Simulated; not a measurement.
## Bulk modulus B0 of some elemental metals

Method: r²SCAN-D4 (PAW). References are measured values corrected to a static lattice.

Values in GPa.

| solid | reference | r²SCAN-D4 | error (%) |
|---|---|---|---|
| bcc Mo | 265 (265–278) | 275 | +3.8 |
| bcc V | 161 | 196 | +22 |
| fcc Rh | 271 (271–289) | 291 | +7.4 |
| fcc Cu | 144 | 171 | +18.8 |
| bcc W | 312 (300–328) | 324 | +3.8 |
| body-centred tetragonal In | 44.7† | 44.5 | -0.4 |
| bcc Ta | 198 | 203 | +2.5 |

Over these 7 solids the mean error is +8.2 %, the mean absolute error 8.4 % (median 3.8 %), and the worst case bcc V at +22 %; the value is too high in 6 of 7 cases.

All these references are brought to a static lattice.

Spin–orbit coupling is left out, also for the solids with elements from indium on (bcc W, body-centred tetragonal In, bcc Ta); its size isn't shown.

† marks references with one source in our tables, § those from which another value on file, of any temperature, differs by over 15 %.

Brackets give the range of our sources, which can hold other temperatures.

Differences are worked out from the printed values.

Each level is taken at its own relaxed cell. The program's density-functional and Hartree–Fock values are scalar-relativistic unless marked +SOC, with PAW data made under PBE.

The program's runs of these crystals have no spin polarisation. A magnetic state wasn't tried for bcc V, fcc Rh with meta-GGA or hybrid levels, which favour moments.

Not in this set, of the elemental metals with a reference value in our tables and a result at some level: 28 for no value at r²SCAN-D4 (not run, a failed fit, an unstable or unbound cell, or a value held back for tests); 6 for sources at odds (hcp Be, fcc Ca, antiferromagnetic bcc Cr, bcc Rb, hcp Sc and 1 more); 3 for a reference at room or unstated temperature (double-hcp La, hcp Lu, white tin (β-Sn)). These can be a level's worst cases. Layered and molecular crystals are counted apart. The metals Ce to Yb are counted apart.

References as tabulated in Levämäki et al. (2014), arXiv:1402.3671; doi:10.1021/acs.jctc.3c00612; Mejia-Rodriguez and Trickey (2018), arXiv:1807.09216; Lejaeghere et al. (2013), arXiv:1204.2733.

The program is a quantum-chemistry and plane-wave code.
